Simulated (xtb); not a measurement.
Input for xtb: GFN1-xTB on CS, 2S+1 = 1, a spin state set in the input, which need not be the lowest, a point of a bond scan (R = 1.674 Å).

```
$ xtb mol.xyz --gfn 1 --sp --chrg 0 --uhf 0
2

C      0.00000000     0.00000000     0.00000000
S      0.00000000     0.00000000     1.67449600
```

Output:

```
[...]
           -------------------------------------------------
          |                Calculation Setup                |
           -------------------------------------------------



           -------------------------------------------------
          |                 G F N 1 - x T B                 |
           -------------------------------------------------

        Reference                      10.1021/acs.jctc.7b00118
      * Hamiltonian:
        H0-scaling (s, p, d)           1.850000    2.250000    2.000000
        zeta-weighting                 0.000000
      * Dispersion:
        s8                             2.400000
        a1                             0.630000
        a2                             5.000000
        s9                             0.000000
      * Repulsion:
        kExp                           1.500000
        rExp                           1.000000
      * Coulomb:
        alpha                          2.000000
        third order                    atomic
        anisotropic                    false
      * Halogen bond correction:
        rad-scale                      1.300000
        damping                        0.440000


          ...................................................
          :                      SETUP                      :
          :.................................................:
          :  # basis functions                  14          :
          :  # atomic orbitals                  13          :
          :  # shells                            5          :
          :  # electrons                        10          :
          :  # halogen bonds                     0          :
          :  max. iterations                   250          :
          :  Hamiltonian                  GFN1-xTB          :
          :  restarted?                      false          :
          :  GBSA solvation                  false          :
          :  PC potential                    false          :
          :  electronic temp.          300.0000000     K    :
          :  accuracy                    1.0000000          :
          :  -> integral cutoff          0.2500000E+02      :
          :  -> integral neglect         0.1000000E-07      :
          :  -> SCF convergence          0.1000000E-05 Eh   :
          :  -> wf. convergence          0.2000000E-04 e    :
          :  Broyden damping             0.4000000          :
          :  net charge                          0          :
          :  unpaired electrons                  0          :
          ...................................................

 iter      E             dE          RMSdq      gap      omega  full diag
   1     -5.6528136 -0.565281E+01  0.314E+00    2.90       0.0  T
   2     -5.5967960  0.560176E-01  0.666E+00    3.14       1.0  T
   3     -5.6644810 -0.676849E-01  0.249E+00    3.01       1.0  T
   4     -5.6674337 -0.295270E-02  0.611E-01    2.99       1.0  T
   5     -5.6681899 -0.756239E-03  0.415E-02    2.97       1.7  T
   6     -5.6681929 -0.303124E-05  0.848E-03    2.97       8.3  T
   7     -5.6681930 -0.964761E-07  0.121E-03    2.97      58.6  T
   8     -5.6681930 -0.295910E-08  0.500E-06    2.97   14136.5  T
   9     -5.6681930 -0.470735E-13  0.833E-08    2.97  100000.0  T

   *** convergence criteria satisfied after 9 iterations ***

         #    Occupation            Energy/Eh            Energy/eV
      -------------------------------------------------------------
         1        2.0000           -0.8809326             -23.9714
         2        2.0000           -0.5705822             -15.5263
         3        2.0000           -0.4718092             -12.8386
         4        2.0000           -0.4718092             -12.8386
         5        2.0000           -0.4404846             -11.9862 (HOMO)
         6                         -0.3313094              -9.0154 (LUMO)
         7                         -0.3313094              -9.0154
         8                         -0.1498890              -4.0787
         9                         -0.0559397              -1.5222
        10                         -0.0559397              -1.5222
       ...                                ...                  ...
        13                          0.3621495               9.8546
      -------------------------------------------------------------
                  HL-Gap            0.1091752 Eh            2.9708 eV
             Fermi-level           -0.3858970 Eh          -10.5008 eV

 SCC (total)                   0 d,  0 h,  0 min,  0.001 sec
 SCC setup                      ...        0 min,  0.000 sec (  5.071%)
 Dispersion                     ...        0 min,  0.000 sec (  2.165%)
 classical contributions        ...        0 min,  0.000 sec (  0.834%)
 integral evaluation            ...        0 min,  0.000 sec ( 23.776%)
 iterations                     ...        0 min,  0.001 sec ( 46.010%)
 molecular gradient             ...        0 min,  0.000 sec ( 15.851%)
 printout                       ...        0 min,  0.000 sec (  5.581%)

         :::::::::::::::::::::::::::::::::::::::::::::::::::::
         ::                     SUMMARY                     ::
         :::::::::::::::::::::::::::::::::::::::::::::::::::::
         :: total energy              -5.648939813732 Eh    ::
         :: gradient norm              0.187785909082 Eh/a0 ::
         :: HOMO-LUMO gap              2.970809740955 eV    ::
         ::.................................................::
         :: SCC energy                -5.668193027502 Eh    ::
         :: -> electrostatic           0.000286082071 Eh    ::
         :: repulsion energy           0.019585131837 Eh    ::
         :: dispersion energy         -0.000331918067 Eh    ::
         :: halogen bond corr.         0.000000000000 Eh    ::
         :: add. restraining           0.000000000000 Eh    ::
         :: total charge               0.000000000000 e     ::
         :::::::::::::::::::::::::::::::::::::::::::::::::::::

           -------------------------------------------------
          |                Property Printout                |
           -------------------------------------------------

    * Orbital Energies and Occupations

         #    Occupation            Energy/Eh            Energy/eV
      -------------------------------------------------------------
         1        2.0000           -0.8809326             -23.9714
         2        2.0000           -0.5705822             -15.5263
         3        2.0000           -0.4718092             -12.8386
         4        2.0000           -0.4718092             -12.8386
         5        2.0000           -0.4404846             -11.9862 (HOMO)
         6                         -0.3313094              -9.0154 (LUMO)
         7                         -0.3313094              -9.0154
         8                         -0.1498890              -4.0787
         9                         -0.0559397              -1.5222
        10                         -0.0559397              -1.5222
        11                         -0.0189698              -0.5162
        12                         -0.0189698              -0.5162
        13                          0.3621495               9.8546
      -------------------------------------------------------------
                  HL-Gap            0.1091752 Eh            2.9708 eV
             Fermi-level           -0.3858970 Eh          -10.5008 eV

  Mulliken/CM5 charges         n(s)   n(p)   n(d)
     1C     0.03143  0.04727   1.706  2.263  0.000
     2S    -0.03143 -0.04727   1.945  4.074  0.013

Wiberg/Mayer (AO) data.
largest (>0.10) Wiberg bond orders for each atom

 ---------------------------------------------------------------------------
Note: The following floating-point exceptions are signalling: IEEE_DENORMAL
normal termination of xtb
     #   Z sym  total        # sym  WBO       # sym  WBO       # sym  WBO
 ---------------------------------------------------------------------------
     1   6 C    2.631 --     2 S    2.631
     2  16 S    2.631 --     1 C    2.631
 ---------------------------------------------------------------------------

Topologies differ in total number of bonds
Writing topology from bond orders to xtbtopo.mol

 dipole moment from electron density (au)
     X       Y       Z
   0.0000   0.0000   0.5619  total (Debye):    1.428


           -------------------------------------------------
          | TOTAL ENERGY               -5.648939813732 Eh   |
          | GRADIENT NORM               0.187785909082 Eh/α |
          | HOMO-LUMO GAP               2.970809740955 eV   |
           -------------------------------------------------

------------------------------------------------------------------------
------------------------------------------------------------------------
 total:
 SCF:
```

The run finished.

Cost: around 0.020 core-seconds (rough).
